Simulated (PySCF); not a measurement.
**Reproducing measurements on isoxazole**

**The experiment to reproduce.**

NIST CCCBDB Release 22 (SRD 101), experimental dipoles lists, for the gas: dipole moment 2.9 D.

The runs below try to reproduce these values; the comparison stands at the end.

Isoxazole, C₃H₃NO.
Numbering: `[cH:1]1[cH:2][n:3][o:4][cH:5]1` (hydrogens: H6 on C1; H7 on C2; H8 on C5)

Cartesian coordinates in Å at the GFN2-xTB level; atoms count from 1:
```
atom  x, y, z in Å
C1     0.0149    0.7791    0.0018
C2     1.0848   -0.1453    0.0361
N3     0.6394   -1.3692    0.0127
O4    -0.7073   -1.3038   -0.0373
C5    -1.0849   -0.0243   -0.0435
H6     0.0612    1.8470    0.0094
H7     2.1374    0.0471    0.0769
H8    -2.1364    0.1787   -0.0807
```

Runs made with PySCF (gas phase, on this GFN2-xTB geometry; no spin–orbit coupling):

| level | job | basis functions | wall time |
| --- | --- | --- | --- |
| PBE0/pcSseg-1 | shieldings, ring-centre shieldings, charges and field gradients | 100 | 5.1 s |
| CAM-B3LYP/def2-SVPD | 8 singlets by full TDDFT, 3 Tamm–Dancoff triplets, polarisability | 127 | 10 s |
| PBE0/def2-SVPD | 25 singlets by full TDDFT, 2 Tamm–Dancoff triplets, polarisability | 127 | 11 s |
| B3LYP/pcJ-1 | spin–spin couplings from 8 perturbed nuclei | 165 | 16 s |
| wB97X-D/IGLO-II, energy threshold 1e-11 Eh | spin–spin couplings from 8 perturbed nuclei | 128 | 14 s |

Hardware: one thread, Arm Neoverse V2 (aarch64) (shared host).

## Comparison

**Dipole moment.** Measured: 2.9 D (NIST CCCBDB Release 22 (SRD 101), experimental dipoles).

```csv
level,computed (D),computed − measured (D),% (from the printed values)
PBE0/pcSseg-1,2.98,+0.08,+3
CAM-B3LYP/def2-SVPD,3.06,+0.16,+6
PBE0/def2-SVPD,2.97,+0.07,+2
B3LYP/pcJ-1,2.99,+0.09,+3
wB97X-D/IGLO-II,2.98,+0.08,+3
```

Closest is PBE0/def2-SVPD (+0.07 D), furthest CAM-B3LYP/def2-SVPD (+0.16 D); one molecule doesn't rank methods. All 5 levels lie above the measurement. The computed dipoles belong to one fixed geometry; measured ones are averaged over vibrations unless marked μe. Magnitudes are compared, not signs.

No measured geometry was used, and the causes of the misses weren't examined.

The pairwise dispersion term of wB97X-D wasn't added to the energies; at a given geometry it leaves orbitals and properties as they are.
